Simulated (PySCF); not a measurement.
**A workflow on CH4O (methanol)**

We compute a series of 19 runs (PBE0-D4/def2-TZVP, CCSD(T)/def2-TZVPP, RI-MP2/def2-QZVPP, PBE-D4/def2-TZVPP, r2SCAN-D4/def2-TZVPP, B3LYP-D4/def2-TZVPP, PBE0-D4/def2-TZVPP, wB97M-V/def2-TZVPP, and more) of CH4O. Input form: a Python script.

The calculation is run with PySCF 2.14.0.

**What was measured.**

From NIST CCCBDB, for the gas: dipole moment 1.7 D; vertical ionisation energy 10.96 eV.

The results are compared with them further down.

## (1) The system as given

CH4O has 6 atoms, charge 0, and is taken as a singlet. As SMILES, `CO`. All atoms were displaced at random from a relaxed shape. The run starts from this shape.

Bond lengths: C1–O2 1.426 Å, C1–H3 1.066 Å, C1–H4 1.070 Å, C1–H5 1.096 Å, O2–H6 0.927 Å. Angles: C1–O2–H6 109.3°, O2–C1–H3 102.0°, O2–C1–H4 115.2°, O2–C1–H5 108.2°, H3–C1–H4 109.0°, H3–C1–H5 108.1°, H4–C1–H5 113.5°.

## (2) A structure relaxation at PBE0-D4/def2-TZVP (density fitting with def2-universal-jkfit) (run 1)

start.xyz

```xyz
6

C     -0.041600    -0.216157    -0.297726
O     -0.185552     0.331971     1.011006
H     -0.813681    -0.950321    -0.316764
H      0.896632    -0.692115    -0.490939
H     -0.294752     0.563665    -1.025118
H      0.463434     0.980216     1.144355
```

calc.py

```python
from pyscf import gto, dft
from pyscf.geomopt.geometric_solver import kernel as optimise

molecule = gto.M(
    atom='start.xyz',
    basis='def2-tzvp',
    charge=0,
    max_memory=1860,
    verbose=3,
)

mf = dft.RKS(molecule)
mf.xc = 'pbe0'
mf = mf.density_fit(auxbasis='def2-universal-jkfit')
mf.disp = 'd4'
mf.max_cycle = 100
mf.conv_tol = 1e-09
mf.grids.level = 4
converged, mol_eq = optimise(mf, maxsteps=100)
print('converged:', converged)
print(mol_eq.tostring())

mf.reset(mol_eq)
molecule = mol_eq
mf.kernel()
energy = mf.e_tot
print('Final energy', energy)
```

The run is started by

```bash
$ OMP_NUM_THREADS=1 python calc.py
```

Log:

```text
maxiter                   100
----------------------------------------------------------
Custom engine selected.
Bonds will be generated from interatomic distances less than 1.20 times sum of covalent radii
18 internal coordinates being used (instead of 18 Cartesians)
Internal coordinate system (atoms numbered from 1):
Distance 1-2
Distance 1-3
Distance 1-4
Distance 1-5
Distance 2-6
Angle 2-1-3
Angle 2-1-4
Angle 2-1-5
Angle 3-1-4
Angle 3-1-5
Angle 4-1-5
Angle 1-2-6
Dihedral 3-1-2-6
Dihedral 4-1-2-6
Dihedral 5-1-2-6
Translation-X 1-6
Translation-Y 1-6
Translation-Z 1-6
Rotation-A 1-6
Rotation-B 1-6
Rotation-C 1-6
> ===== Optimization Info: ====
> Job type: Energy minimization
> Maximum number of optimization cycles: 100
> Initial / maximum trust radius (Angstrom): 0.100 / 0.300
> Convergence Criteria:
> Will converge when all 5 criteria are reached:
>  |Delta-E| < 1.00e-06
>  RMS-Grad  < 3.00e-04
>  Max-Grad  < 4.50e-04
>  RMS-Disp  < 1.20e-03
>  Max-Disp  < 1.80e-03
> === End Optimization Info ===

Geometry optimization cycle 1
Cartesian coordinates (Angstrom)
 Atom        New coordinates             dX        dY        dZ
   C  -0.041600  -0.216157  -0.297726    0.000000  0.000000  0.000000
   O  -0.185552   0.331971   1.011006    0.000000 -0.000000  0.000000
   H  -0.813681  -0.950321  -0.316764    0.000000  0.000000  0.000000
   H   0.896632  -0.692115  -0.490939    0.000000  0.000000  0.000000
   H  -0.294752   0.563665  -1.025118    0.000000  0.000000  0.000000
   H   0.463434   0.980216   1.144355    0.000000  0.000000  0.000000

WARN: Mole.unit (angstrom) is changed to Bohr

converged SCF energy = -115.634665981302
--------------- DFRKS_Scanner gradients ---------------
         x                y                z
0 C     0.0219870018    -0.0243883665    -0.0176220257
1 O     0.0160812539     0.0284428740     0.0067794666
2 H     0.0106238420     0.0147967945     0.0079521433
3 H    -0.0165568052     0.0028866366     0.0019040272
4 H    -0.0059839136     0.0043096520     0.0059152283
5 H    -0.0261491604    -0.0260477617    -0.0049300638
----------------------------------------------
cycle 1: E = -115.634665981  dE = -115.635  norm(grad) = 0.0682598
Step    0 : Gradient = 2.787e-02/3.727e-02 (rms/max) Energy = -115.6346659813
Hessian Eigenvalues: 2.30000e-02 5.00000e-02 5.00000e-02 ... 3.77939e-01 4.15453e-01 6.32425e-01

Geometry optimization cycle 2
Cartesian coordinates (Angstrom)
 Atom        New coordinates             dX        dY        dZ
   C  -0.083296  -0.209479  -0.280298   -0.041696  0.006678  0.017428
   O  -0.172813   0.328743   1.032358    0.012739 -0.003228  0.021352
   H  -0.838814  -0.991025  -0.371381   -0.025133 -0.040704 -0.054617
   H   0.900674  -0.650988  -0.455224    0.004042  0.041127  0.035715
   H  -0.289769   0.546925  -1.044990    0.004983 -0.016740 -0.019872
   H   0.508358   0.993093   1.144426    0.044924  0.012877  0.000071
converged SCF energy = -115.638325984681
--------------- DFRKS_Scanner gradients ---------------
         x                y                z
0 C    -0.0001059388    -0.0051758553    -0.0083455234
1 O     0.0037311523     0.0047496582     0.0048404511
2 H    -0.0005024120    -0.0002943937    -0.0019571766
3 H    -0.0011461987     0.0013875167     0.0027905472
4 H    -0.0010018332    -0.0002609580     0.0010646110
5 H    -0.0009759791    -0.0004061378     0.0016053804
----------------------------------------------
cycle 2: E = -115.638325985  dE = -0.00366  norm(grad) = 0.0133212
Step    1 : Displace = 4.805e-02/7.260e-02 (rms/max) Trust = 1.000e-01 (=) Grad = 5.438e-03/9.821e-03 (rms/max) E (change) = -115.6383259847 (-3.660e-03) Quality = 0.940
Hessian Eigenvalues: 2.29941e-02 5.00000e-02 5.00000e-02 ... 3.78335e-01 4.22821e-01 6.26384e-01

Geometry optimization cycle 3
Cartesian coordinates (Angstrom)
 Atom        New coordinates             dX        dY        dZ
   C  -0.080264  -0.204203  -0.274653    0.003032  0.005276  0.005645
   O  -0.180574   0.322051   1.032003   -0.007760 -0.006693 -0.000355
   H  -0.836775  -0.986056  -0.358003    0.002039  0.004969  0.013378
   H   0.901899  -0.653087  -0.464871    0.001226 -0.002099 -0.009647
   H  -0.282457   0.549595  -1.044555    0.007311  0.002670  0.000435
   H   0.502577   0.988981   1.135079   -0.005781 -0.004113 -0.009347
converged SCF energy = -115.638523912559
--------------- DFRKS_Scanner gradients ---------------
         x                y                z
0 C     0.0013190772     0.0005707661    -0.0025210155
1 O    -0.0016238597    -0.0006598301     0.0019303239
2 H    -0.0006243630    -0.0001591036     0.0004476640
3 H     0.0001155272     0.0002053043     0.0005360103
4 H    -0.0002217303    -0.0003012730     0.0002868996
5 H     0.0010351120     0.0003442865    -0.0006821265
----------------------------------------------
cycle 3: E = -115.638523913  dE = -0.000197928  norm(grad) = 0.00424919
Step    2 : Displace = 1.064e-02/1.425e-02 (rms/max) Trust = 1.414e-01 (+) Grad = 1.735e-03/2.902e-03 (rms/max) E (change) = -115.6385239126 (-1.979e-04) Quality = 0.986
Hessian Eigenvalues: 2.27919e-02 5.00000e-02 5.00000e-02 ... 3.78177e-01 3.96529e-01 6.26410e-01

Geometry optimization cycle 4
Cartesian coordinates (Angstrom)
 Atom        New coordinates             dX        dY        dZ
   C  -0.080215  -0.205015  -0.273023    0.000049 -0.000812  0.001630
   O  -0.178594   0.322499   1.030974    0.001980  0.000448 -0.001029
   H  -0.835953  -0.986421  -0.358340    0.000822 -0.000364 -0.000337
   H   0.900158  -0.656137  -0.469441   -0.001742 -0.003050 -0.004570
   H  -0.280732   0.549579  -1.043508    0.001726 -0.000016  0.001047
   H   0.499763   0.992767   1.138486   -0.002814  0.003786  0.003408
converged SCF energy = -115.638543995104
--------------- DFRKS_Scanner gradients ---------------
         x                y                z
0 C     0.0003623970    -0.0001877047    -0.0006675081
1 O    -0.0007398198     0.0000102455     0.0004991026
2 H    -0.0000378121    -0.0000440430     0.0001182570
3 H     0.0000004240     0.0000197681    -0.0000672959
4 H    -0.0000558987     0.0000106616     0.0001492813
5 H     0.0004702344     0.0001911746    -0.0000339446
----------------------------------------------
cycle 4: E = -115.638543995  dE = -2.00825e-05  norm(grad) = 0.00130969
Step    3 : Displace = 3.664e-03/5.823e-03 (rms/max) Trust = 2.000e-01 (+) Grad = 5.347e-04/8.925e-04 (rms/max) E (change) = -115.6385439951 (-2.008e-05) Quality = 1.189
Hessian Eigenvalues: 2.07086e-02 4.99995e-02 5.00000e-02 ... 3.79410e-01 3.90155e-01 6.09195e-01

Geometry optimization cycle 5
Cartesian coordinates (Angstrom)
 Atom        New coordinates             dX        dY        dZ
   C  -0.080386  -0.204940  -0.272392   -0.000171  0.000075  0.000631
   O  -0.176748   0.321254   1.030963    0.001846 -0.001245 -0.000011
   H  -0.836113  -0.986063  -0.358586   -0.000160  0.000358 -0.000247
   H   0.899593  -0.656751  -0.469846   -0.000565 -0.000614 -0.000405
   H  -0.280146   0.549594  -1.043487    0.000585  0.000015  0.000021
   H   0.498268   0.994170   1.138678   -0.001495  0.001403  0.000191
converged SCF energy = -115.638546677406
--------------- DFRKS_Scanner gradients ---------------
         x                y                z
0 C    -0.0000896499    -0.0000569021     0.0000940404
1 O    -0.0000885390     0.0000902429    -0.0001474053
2 H     0.0000895201    -0.0000107734     0.0000248416
3 H     0.0000048430     0.0000318823    -0.0000310306
4 H    -0.0000063950     0.0000193599    -0.0000123190
5 H     0.0000896019    -0.0000736708     0.0000698436
----------------------------------------------
cycle 5: E = -115.638546677  dE = -2.6823e-06  norm(grad) = 0.000295772
Step    4 : Displace = 1.356e-03/2.191e-03 (rms/max) Trust = 2.828e-01 (+) Grad = 1.207e-04/1.942e-04 (rms/max) E (change) = -115.6385466774 (-2.682e-06) Quality = 1.197
Hessian Eigenvalues: 1.26182e-02 4.99977e-02 5.00000e-02 ... 3.79878e-01 4.09683e-01 6.17133e-01

Geometry optimization cycle 6
Cartesian coordinates (Angstrom)
 Atom        New coordinates             dX        dY        dZ
   C  -0.080113  -0.205136  -0.272088    0.000273 -0.000196  0.000304
   O  -0.175428   0.320027   1.031504    0.001320 -0.001226  0.000541
   H  -0.836525  -0.985592  -0.358874   -0.000412  0.000471 -0.000288
   H   0.899437  -0.657621  -0.470376   -0.000156 -0.000870 -0.000530
   H  -0.279640   0.549880  -1.042816    0.000506  0.000287  0.000671
   H   0.496796   0.995691   1.138184   -0.001472  0.001521 -0.000493
converged SCF energy = -115.638547686899
--------------- DFRKS_Scanner gradients ---------------
         x                y                z
0 C    -0.0001146029     0.0000079581     0.0002609095
1 O     0.0000797615     0.0001360230    -0.0002434083
2 H     0.0000692291    -0.0000169741    -0.0000180246
3 H     0.0000107459     0.0000218019    -0.0000322623
4 H    -0.0000116763     0.0000025109    -0.0000445765
5 H    -0.0000341445    -0.0001511412     0.0000753569
----------------------------------------------
cycle 6: E = -115.638547687  dE = -1.00949e-06  norm(grad) = 0.000451927
Step    5 : Displace = 1.340e-03/2.213e-03 (rms/max) Trust = 3.000e-01 (+) Grad = 1.845e-04/2.900e-04 (rms/max) E (change) = -115.6385476869 (-1.009e-06) Quality = 1.675
Hessian Eigenvalues: 3.35505e-03 4.99959e-02 5.00000e-02 ... 3.80076e-01 4.12739e-01 6.79316e-01

Geometry optimization cycle 7
Cartesian coordinates (Angstrom)
 Atom        New coordinates             dX        dY        dZ
   C  -0.079174  -0.205937  -0.271477    0.000939 -0.000801  0.000611
   O  -0.171660   0.316140   1.033418    0.003768 -0.003887  0.001914
   H  -0.837857  -0.984188  -0.359579   -0.001331  0.001403 -0.000704
   H   0.899107  -0.660335  -0.471892   -0.000329 -0.002714 -0.001516
   H  -0.277998   0.551150  -1.040340    0.001643  0.001270  0.002476
   H   0.492325   1.000366   1.136111   -0.004471  0.004675 -0.002073
converged SCF energy = -115.638549569077
--------------- DFRKS_Scanner gradients ---------------
         x                y                z
0 C    -0.0000485568     0.0000905512     0.0003551049
1 O     0.0002270505     0.0001222720    -0.0002550502
2 H    -0.0000091408    -0.0000239813    -0.0000646068
3 H     0.0000138194     0.0000015109    -0.0000121841
4 H    -0.0000276461    -0.0000135967    -0.0000652789
5 H    -0.0001563797    -0.0001764618     0.0000400668
----------------------------------------------
cycle 7: E = -115.638549569  dE = -1.88218e-06  norm(grad) = 0.000579477
Step    6 : Displace = 4.189e-03/6.942e-03 (rms/max) Trust = 3.000e-01 (=) Grad = 2.366e-04/3.697e-04 (rms/max) E (change) = -115.6385495691 (-1.882e-06) Quality = 1.232
Hessian Eigenvalues: 2.64930e-03 4.99954e-02 5.00000e-02 ... 3.81427e-01 4.09175e-01 6.77580e-01

Geometry optimization cycle 8
Cartesian coordinates (Angstrom)
 Atom        New coordinates             dX        dY        dZ
   C  -0.078820  -0.206317  -0.271424    0.000354 -0.000380  0.000053
   O  -0.170433   0.314684   1.034257    0.001227 -0.001456  0.000839
   H  -0.838320  -0.983726  -0.359704   -0.000464  0.000462 -0.000125
   H   0.899014  -0.661344  -0.472449   -0.000093 -0.001009 -0.000557
   H  -0.277304   0.551789  -1.039267    0.000694  0.000639  0.001073
   H   0.490738   1.002073   1.135193   -0.001588  0.001707 -0.000919
converged SCF energy = -115.63854996096
--------------- DFRKS_Scanner gradients ---------------
         x                y                z
0 C     0.0000026446     0.0000478975     0.0001599985
1 O     0.0001094371     0.0000466135    -0.0001074621
2 H    -0.0000181130    -0.0000099128    -0.0000351078
3 H     0.0000016038    -0.0000006626    -0.0000009419
4 H    -0.0000181727    -0.0000097315    -0.0000313981
5 H    -0.0000782989    -0.0000738726     0.0000129772
----------------------------------------------
cycle 8: E = -115.638549961  dE = -3.91883e-07  norm(grad) = 0.000261587
Step    7 : Displace = 1.563e-03/2.590e-03 (rms/max) Trust = 3.000e-01 (=) Grad = 1.068e-04/1.670e-04 (rms/max) E (change) = -115.6385499610 (-3.919e-07) Quality = 1.250
Hessian Eigenvalues: 2.80534e-03 4.99813e-02 4.99999e-02 ... 3.78758e-01 3.93429e-01 6.15712e-01

Geometry optimization cycle 9
Cartesian coordinates (Angstrom)
 Atom        New coordinates             dX        dY        dZ
   C  -0.078772  -0.206424  -0.271478    0.000048 -0.000107 -0.000055
   O  -0.170301   0.314416   1.034481    0.000132 -0.000268  0.000224
   H  -0.838377  -0.983696  -0.359643   -0.000057  0.000030  0.000061
   H   0.899011  -0.661512  -0.472535   -0.000003 -0.000167 -0.000085
   H  -0.277124   0.552004  -1.038974    0.000180  0.000214  0.000293
   H   0.490528   1.002338   1.134963   -0.000210  0.000265 -0.000230
converged SCF energy = -115.638550019538
--------------- DFRKS_Scanner gradients ---------------
         x                y                z
0 C     0.0000087989     0.0000065413     0.0000202428
1 O     0.0000119967     0.0000032746    -0.0000111579
2 H    -0.0000070411    -0.0000020978    -0.0000067543
3 H    -0.0000009504     0.0000000380     0.0000010655
4 H    -0.0000044257    -0.0000011952    -0.0000050208
5 H    -0.0000092803    -0.0000062235    -0.0000003132
----------------------------------------------
cycle 9: E = -115.63855002  dE = -5.85782e-08  norm(grad) = 3.28928e-05
Step    8 : Displace = 2.941e-04/4.668e-04 (rms/max) Trust = 3.000e-01 (=) Grad = 1.343e-05/2.302e-05 (rms/max) E (change) = -115.6385500195 (-5.858e-08) Quality = 1.073
Hessian Eigenvalues: 2.80534e-03 4.99813e-02 4.99999e-02 ... 3.78758e-01 3.93429e-01 6.15712e-01
Converged! =D

converged: True
C          -0.07877153       -0.20642428       -0.27147809
O          -0.17030143        0.31441624        1.03448133
H          -0.83837702       -0.98369618       -0.35964324
H           0.89901142       -0.66151156       -0.47253467
H          -0.27712359        0.55200362       -1.03897396
H           0.49052773        1.00233824        1.13496258
converged SCF energy = -115.638550019552
Final energy -115.63855001955207
```

Run time: 52 s. Hardware: 1 thread of INTEL XEON PLATINUM 8581C at 2.10GHz (Emerald Rapids), shared host; peak memory 0.83 GiB.

Step by step:

```
step  energy from the first frame kept (eV)  largest force (eV/Å)
   0                                 0.0000                1.9163
   1                                -0.0996                0.5050
   2                                -0.1050                0.1492
   3                                -0.1055                0.0459
   4                                -0.1056                0.0100
   5                                -0.1056                0.0149
   6                                -0.1057                0.0190
   7                                -0.1057                0.0086
   8                                -0.1057                0.0012
```

After the run. Bond lengths: C1–O2 1.409 Å, C1–H3 1.090 Å, C1–H4 1.097 Å, C1–H5 1.097 Å, O2–H6 0.959 Å. Angles: C1–O2–H6 108.5°, O2–C1–H3 107.0°, O2–C1–H4 112.4°, O2–C1–H5 112.4°, H3–C1–H4 108.1°, H3–C1–H5 108.1°, H4–C1–H5 108.6°.

[end of part 1 of 2]
